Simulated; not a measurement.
Data:

Ge:
```xyz
2
Lattice="0.0000 2.8377 2.8377 2.8377 0.0000 2.8377 2.8377 2.8377 0.0000" Properties=species:S:1:pos:R:3 pbc="T T T"
Ge     0.0000     0.0000     0.0000
Ge     1.4189     1.4189     1.4189
```

This is the PBEsol-relaxed structure.

Problem. All from the unnamed program at the PBEsol level (PAW), unless another level is named. Predict the highest zone-centre frequency.

Solution. 282 cm⁻¹.

Problem. Predict the Debye temperature from the elastic constants.

Solution. 348 K.

Problem. And the elastic constants (relaxed ions, GPa)?

Solution. C11 = 114, C12 = 43.8, C44 = 58.0.

Space group Fd-3m (diamond). Symmetry was held in the PBEsol relaxation; of distortions, only those at the zone centre were tested. The measured gap is 0.79 eV (static lattice; measured zero-point renormalisation of 52 meV added back; as given in Anna Miglio, Véronique Brousseau-Couture, Emile Godbout et al., npj Computational Materials (2020), arXiv:2011.12765), which this level misses. As this level gives no gap, shear constants depend on the k-mesh and smearing (Fermi–Dirac, 0.1 eV here). As this level gives no gap, phonon frequencies hold no LO–TO term and depend on the k-mesh and smearing (Fermi–Dirac, 0.1 eV here).

Potentials: the earlier of the program's two PAW sets. The files were generated under PBE; for other functionals the program regenerates the frozen cores, and for LDA and PBEsol the local potential too.
